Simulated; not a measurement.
Chalcopyrite CdSnP2, treated with r²SCAN (plane waves, PAW).

Run with plane-wave cutoff 560 eV, 8×8×8 k mesh, Fermi–Dirac smearing 0.01 eV, scalar-relativistic PAW data made under PBE.

Cell (relaxed at this level):

```
CELL_PARAMETERS angstrom
     -2.96647     2.96647     5.79974
      2.96647    -2.96647     5.79974
      2.96647     2.96647    -5.79974
ATOMIC_POSITIONS crystal
  Cd 0.00000 0.00000 0.00000
  Cd 0.75000 0.25000 0.50000
  Sn 0.50000 0.50000 0.00000
  Sn 0.25000 0.75000 0.50000
  P  0.87500 0.86737 0.49237
  P  0.13263 0.62500 0.00763
  P  0.37500 0.38263 0.50763
  P  0.61737 0.12500 0.99237
```

**Question.** Predict the bulk modulus, band gap and pressure derivative B′ of the bulk modulus.

**Answer.** 
bulk modulus: 64.9 GPa
band gap: 0.78 eV
pressure derivative B′ of the bulk modulus: 4.6

Measured, for comparison: band gap 1.17 eV (temperature not stated, not corrected to a static lattice, direct or pseudo-direct at Γ; as tabulated in Ghosh et al. (2024), arXiv:2401.16805).

Note: the relaxation could not lower the start's symmetry, so the cell can be a saddle point above a distorted one; the bulk modulus comes from volumes at which shape and atoms were relaxed.

Spin–orbit coupling is not included.

The computed numbers hold no vibrational or temperature effects.

The program is a first-principles code.
